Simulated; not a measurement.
# SiH2 (triplet): correlated methods under varied settings at angle H2–Si1–H3 = 180.0°, part 2 of 2

Gaussian basis; the settings change from run to run. Earlier steps stand in the parts before.

### Step 7. NEVPT4(SD)(6,4)/cc-pVDZ

in.yaml reads:

```yaml
crystal:
  periodic: [false, false, false]
  atoms:
    - {symbol: Si, position_ang: [0.000000, 0.000000, 0.000000]}
    - {symbol: H, position_ang: [0.000000, 0.000000, -1.486027]}
    - {symbol: H, position_ang: [0.000000, 0.000000, 1.486027]}
basis:
  gaussian: {orbitals: cc-pVDZ}
magnetization: {spin_polarized: false, initial_magnetization: 2}
correlation: {method: fic_nevpt4_sd, electrons: valence, active_space: {window: {electrons: 6, orbitals: 4}, states: [{multiplicity: 3, weights: [1, 0.5, 1]}]}}
accuracy: high
```

On the command line:

```console
dft run in.yaml --threads 1 --pin off --events-out ev --progress --plain --max-ram 2393MiB
```

The program printed:

```text
Functional definition: HF
  name "HF"
  cite "Fock, Z. Phys. 61, 126 (1930) doi:10.1007/BF01340294"
  parent pbe
  exchange = exact_x
  correlation = 0
526 factors; integrals over basis functions are off by at most 3.5e-9 eV
mean field evaluation 1: about -7889.6344 eV, gradient 7.6e0 eV
mean field evaluation 2: about -7889.6349 eV, gradient 7.6e0 eV
mean field evaluation 4: about -7890.0370 eV, gradient 3.6e-1 eV
mean field evaluation 8: about -7890.0392 eV, gradient 7.6e-4 eV
mean field evaluation 16: about -7889.9061 eV, gradient 1.4e0 eV
mean field -7890.03921515 eV, -289.9535930960 hartree, gradient 1.5e-8 eV, S^2 2.000000; 2 other end points of the search recorded, 0 dependent functions left out
reference -7890.03921515 eV, -289.9535930960 hartree; 9, 7 occupied and 19, 21 virtual orbitals, 526 factors
state -7889.97232590 eV, -289.9511349616 hartree
state -7881.92607511 eV, -289.6554406990 hartree
state -7881.92607511 eV, -289.6554406990 hartree
state -7889.97232590 eV, -289.9511349616 hartree; corrected -7893.03640584 eV, -290.0637378224 hartree
state -7881.92607511 eV, -289.6554406990 hartree; corrected -7885.65381983 eV, -289.7924327906 hartree
state -7881.92607511 eV, -289.6554406990 hartree; corrected -7885.65381983 eV, -289.7924327906 hartree
an earlier search ended where averaged states of different weights were degenerate, so these states were given the mean of their weights and the orbitals were optimised with it
Total energy: -7888.60685423 eV, -289.9009548033 hartree
```

Wall time 0.69 s (1 thread of Arm Neoverse V1, shared host).

From the report: 2 determinants; active occupations (of the averaged states) 2.00, 1.40, 1.30, 1.30.

### Step 8. CCSDT(Q)/B on UHF/cc-pVDZ

in.yaml reads:

```yaml
crystal:
  periodic: [false, false, false]
  atoms:
    - {symbol: Si, position_ang: [0.000000, 0.000000, 0.000000]}
    - {symbol: H, position_ang: [0.000000, 0.000000, -1.486027]}
    - {symbol: H, position_ang: [0.000000, 0.000000, 1.486027]}
basis:
  gaussian: {orbitals: cc-pVDZ}
magnetization: {spin_polarized: true, initial_magnetization: 2}
correlation: {method: ccsdt_q_b, electrons: outside_noble_gas}
```

The command is unchanged.

The program printed:

```text
Functional definition: HF
  name "HF"
  cite "Fock, Z. Phys. 61, 126 (1930) doi:10.1007/BF01340294"
  parent pbe
  exchange = exact_x
  correlation = 0
489 factors; integrals over basis functions are off by at most 1.7e-7 eV
mean field evaluation 1: about -7889.6867 eV, gradient 6.3e0 eV
mean field evaluation 2: about -7889.6874 eV, gradient 6.3e0 eV
mean field evaluation 4: about -7890.3510 eV, gradient 1.2e0 eV
mean field evaluation 8: about -7890.3909 eV, gradient 7.8e-5 eV
mean field evaluation 16: about -7890.3899 eV, gradient 7.0e-2 eV
mean field evaluation 32: about -7888.8551 eV, gradient 3.2e-2 eV
mean field -7890.39090920 eV, -289.9665176141 hartree, gradient 1.4e-6 eV, S^2 2.083540; 1 other end points of the search recorded, 0 dependent functions left out
determinant -7890.39090920 eV, -289.9665176141 hartree, with singles and doubles -7893.11803512 eV, -290.0667376429 hartree
determinant -7888.85514972 eV, -289.9100794941 hartree, with singles and doubles -7891.47399871 eV, -290.0063204193 hartree
5 core orbitals not correlated: weight in the atoms' cores, before any rotation towards them, 1.000 or more for the frozen orbitals, at most 0.000 for the correlated occupied ones
reference -7890.39090920 eV, -289.9665176141 hartree; 4, 2 occupied and 19, 21 virtual orbitals, 489 factors
second order -2.04627361 eV of doubles, -0.00000000 eV of singles
cycle   1  -2.48242164 eV  change   -4.4e-1 eV  update   6.2e-2
cycle   2  -2.75853570 eV  change   -2.8e-1 eV  update   3.2e-2
cycle   3  -2.79986121 eV  change   -4.1e-2 eV  update   1.3e-2
cycle   4  -2.80893682 eV  change   -9.1e-3 eV  update   5.6e-3
cycle   5  -2.80885920 eV  change    7.8e-5 eV  update   2.2e-3
cycle   6  -2.80917597 eV  change   -3.2e-4 eV  update   7.9e-4
cycle   7  -2.80994128 eV  change   -7.7e-4 eV  update   3.1e-4
cycle   8  -2.80997661 eV  change   -3.5e-5 eV  update   8.9e-5
cycle   9  -2.80989379 eV  change    8.3e-5 eV  update   3.0e-5
cycle  10  -2.80990916 eV  change   -1.5e-5 eV  update   9.6e-6
cycle  11  -2.80991158 eV  change   -2.4e-6 eV  update   3.0e-6
cycle  12  -2.80991111 eV  change    4.7e-7 eV  update   8.8e-7
cycle  13  -2.80991039 eV  change    7.2e-7 eV  update   3.1e-7
cycle  14  -2.80991003 eV  change    3.6e-7 eV  update   1.0e-7
perturbative correction -0.00186312 eV, -0.0000684684 hartree
Total energy: -7893.20268235 eV, -290.0698483716 hartree
```

Run time: 3.2 s. Hardware: 1 thread of Arm Neoverse V1, shared host.

From the report: ⟨S²⟩ of the determinant 2.084 (pure triplet: 2.00); correlation -2.8118 eV; T1 0.025; largest double amplitude 0.10.

### Step 9. BCCD(T) on UHF/6-31G*

in.yaml: that of step 8 with these lines changed.

```diff
@@ -7,4 +7,5 @@
 basis:
-  gaussian: {orbitals: cc-pVDZ}
+  gaussian: {orbitals: "6-31G*"}
 magnetization: {spin_polarized: true, initial_magnetization: 2}
-correlation: {method: ccsdt_q_b, electrons: outside_noble_gas}
+correlation: {method: bccd_t, electrons: all}
+scf: {lower_state_search: off}
```

The command is unchanged.

The program printed:

```text
Functional definition: HF
  name "HF"
  cite "Fock, Z. Phys. 61, 126 (1930) doi:10.1007/BF01340294"
  parent pbe
  exchange = exact_x
  correlation = 0
these checks for a lower state are left out or cut short: stability, starts, cluster_reference, orbital_swaps, neighbouring_geometries, increment
229 factors; integrals over basis functions are off by at most 8.0e-4 eV
mean field evaluation 1: about -7889.0995 eV, gradient 6.5e0 eV
mean field evaluation 2: about -7889.1020 eV, gradient 6.5e0 eV
mean field evaluation 4: about -7889.8013 eV, gradient 1.3e0 eV
mean field evaluation 8: about -7889.8452 eV, gradient 6.0e-5 eV
mean field -7889.84515761 eV, -289.9464616130 hartree, gradient 1.4e-6 eV, S^2 2.085797; 0 other end points of the search recorded, 0 dependent functions left out
reference -7889.84515761 eV, -289.9464616130 hartree; 9, 7 occupied and 14, 16 virtual orbitals, 229 factors
second order -1.81709299 eV of doubles, -0.00000000 eV of singles
cycle   1  -2.19646090 eV  change   -3.8e-1 eV  update   5.7e-2
cycle   2  -2.40165092 eV  change   -2.1e-1 eV  update   3.0e-2
cycle   3  -2.42658898 eV  change   -2.5e-2 eV  update   1.3e-2
cycle   4  -2.43000029 eV  change   -3.4e-3 eV  update   3.6e-3
cycle   5  -2.42927265 eV  change    7.3e-4 eV  update   1.1e-3
cycle   6  -2.42924529 eV  change    2.7e-5 eV  update   3.8e-4
cycle   7  -2.42954986 eV  change   -3.0e-4 eV  update   1.2e-4
cycle   8  -2.42954689 eV  change    3.0e-6 eV  update   3.0e-5
cycle   9  -2.42955151 eV  change   -4.6e-6 eV  update   8.2e-6
perturbative correction -0.05693459 eV, -0.0020923076 hartree
Total energy: -7892.33164371 eV, -290.0378382919 hartree
Checks for a lower state left out: stability, starts, cluster_reference, orbital_swaps, neighbouring_geometries, increment
```

Run time: 0.54 s. Hardware: 1 thread of Arm Neoverse V1, shared host.

From the report: ⟨S²⟩ of the determinant 2.086 (pure triplet: 2.00); correlation -2.4865 eV; largest double amplitude 0.10.

### Step 10. NEVPT2(4,4)/def2-SVP

in.yaml reads:

```yaml
crystal:
  periodic: [false, false, false]
  atoms:
    - {symbol: Si, position_ang: [0.000000, 0.000000, 0.000000]}
    - {symbol: H, position_ang: [0.000000, 0.000000, -1.486027]}
    - {symbol: H, position_ang: [0.000000, 0.000000, 1.486027]}
basis:
  gaussian: {orbitals: def2-SVP}
magnetization: {spin_polarized: false, initial_magnetization: 2}
correlation: {method: sc_nevpt2, electrons: valence, active_space: {window: {electrons: 4, orbitals: 4}, states: [{multiplicity: 3, weights: [0.5, 1, 1]}]}}
accuracy: high
output: {forces: true}
```

Same command.

The program printed:

```text
Functional definition: HF
  name "HF"
  cite "Fock, Z. Phys. 61, 126 (1930) doi:10.1007/BF01340294"
  parent pbe
  exchange = exact_x
  correlation = 0
457 factors; integrals over basis functions are off by at most 3.8e-9 eV
mean field evaluation 1: about -7887.1330 eV, gradient 7.5e0 eV
mean field evaluation 2: about -7887.1340 eV, gradient 7.5e0 eV
mean field evaluation 4: about -7887.5140 eV, gradient 3.4e-1 eV
mean field evaluation 8: about -7887.5148 eV, gradient 1.4e-5 eV
mean field evaluation 16: about -7886.8859 eV, gradient 4.7e0 eV
mean field -7887.51475192 eV, -289.8608207835 hartree, gradient 1.2e-8 eV, S^2 2.000000; 2 other end points of the search recorded, 0 dependent functions left out
reference -7887.51475192 eV, -289.8608207835 hartree; 9, 7 occupied and 19, 21 virtual orbitals, 457 factors
state -7887.98829487 eV, -289.8782231661 hartree
state -7886.40518560 eV, -289.8200449733 hartree
state -7886.40518560 eV, -289.8200449733 hartree
state -7887.98829487 eV, -289.8782231661 hartree; corrected -7890.00478710 eV, -289.9523278885 hartree
state -7886.40518560 eV, -289.8200449733 hartree; corrected -7888.43122759 eV, -289.8945006430 hartree
state -7886.40518560 eV, -289.8200449733 hartree; corrected -7888.43122759 eV, -289.8945006430 hartree
the calculation of the forces begins
Total energy: -7888.74593949 eV, -289.9060660921 hartree
Atom 0 at     0.000000     0.000000     0.000000 Å, force    -0.000000    -0.000000    -0.000000 eV/Å
Atom 1 at     0.000000     0.000000    -1.486027 Å, force     0.000000     0.000000    -1.586419 eV/Å
Atom 2 at     0.000000     0.000000     1.486027 Å, force     0.000000     0.000000     1.586419 eV/Å
Dipole moment:    -0.000000    -0.000000     0.000000 e Å
```

Wall time 0.54 s (1 thread of Arm Neoverse V1, shared host).

From the report: 10 determinants; active occupations (of the averaged states) 1.98, 0.80, 0.61, 0.61.

### Step 11. The runs in one table

Where basis and cores are those of an earlier FCI/cc-pVDZ run (-7893.2029 eV), and the state is the same kind, the miss against it is given.

```
                                           level         correlated  functions  energy (eV)  from FCI (meV)    time
     CASCI(4,7)/cc-pVDZ (mean of several states)                            28   -7887.9124                   0.3 s
                              CASCI(2,4)/cc-pVDZ                            28   -7890.0392          3163.7  0.27 s
                             MP2 on UHF/def2-SVP  outside noble gas         28   -7889.8647                  0.09 s
               CCSD(T)/cc-pVDZ (on PBE orbitals)  outside noble gas         28   -7893.1085            94.4   1.3 s
                       CCSD(T) on ROHF/def2-SVPD                all         40   -7891.0446                   1.6 s
NEVPT4(SD)(6,4)/cc-pVDZ (mean of several states)            valence         28   -7888.6069                  0.69 s
                       CCSDT(Q)/B on UHF/cc-pVDZ  outside noble gas         28   -7893.2027             0.2   3.2 s
                           BCCD(T) on UHF/6-31G*                all         23   -7892.3316                  0.54 s
   NEVPT2(4,4)/def2-SVP (mean of several states)            valence         28   -7888.7459                  0.54 s
```

### Step 12. Summary of results

What follows sums up all 2 parts.

```
quantity                             value
    runs                                 9
quickest       MP2 on UHF/def2-SVP, 0.09 s
 slowest  CCSDT(Q)/B on UHF/cc-pVDZ, 3.2 s
```

In words: Total energies in different bases, with other cores or another treatment of relativity can't be set against each other. CCSDT(Q)/B on UHF/cc-pVDZ took 36 times as long as MP2 on UHF/def2-SVP; the jobs differ in more than the method. Among the correlated runs with a miss given, it spans +0 to +94 meV. Hartree-Fock, CASSCF and CASCI lack dynamic correlation by design. Cores frozen from Kohn-Sham orbitals shift the total energy.
